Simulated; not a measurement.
Chalcopyrite ZnSiP2 was calculated with PBE-D4 (PAW).

Settings: plane-wave cutoff 520 eV, 10×10×10 k mesh, Fermi–Dirac smearing 0.01 eV, scalar-relativistic PAW data made under PBE.

Cell (relaxed at this level):

```
ZnP2Si
1.0
   -2.67764     2.67764     5.21116
    2.67764    -2.67764     5.21116
    2.67764     2.67764    -5.21116
Zn Si P
2 2 4
Direct
  0.00000   0.00000   0.00000
  0.75000   0.25000   0.50000
  0.50000   0.50000   0.00000
  0.25000   0.75000   0.50000
  0.87500   0.85901   0.48401
  0.14099   0.62500   0.01599
  0.37500   0.39099   0.51599
  0.60901   0.12500   0.98401
```

Q: Estimate the bulk modulus, band gap and pressure derivative B′ of the bulk modulus that the calculation returns.

A: 
- bulk modulus: 92.9 GPa
- band gap: 1.28 eV (direct)
- pressure derivative B′ of the bulk modulus: 4.5

Measured, for comparison: band gap 2.1 eV (temperature not stated, no zero-point or thermal correction, single crystal, optical, our sources range from 2.07 to 2.30; as tabulated in Martinez et al. (2015), arXiv:1506.05371). Computed (rounded) less measured: band gap -0.82 eV (-0.79 eV to -1.02 eV over the range).

Note: the bulk modulus comes from volumes at which shape and atoms were relaxed.
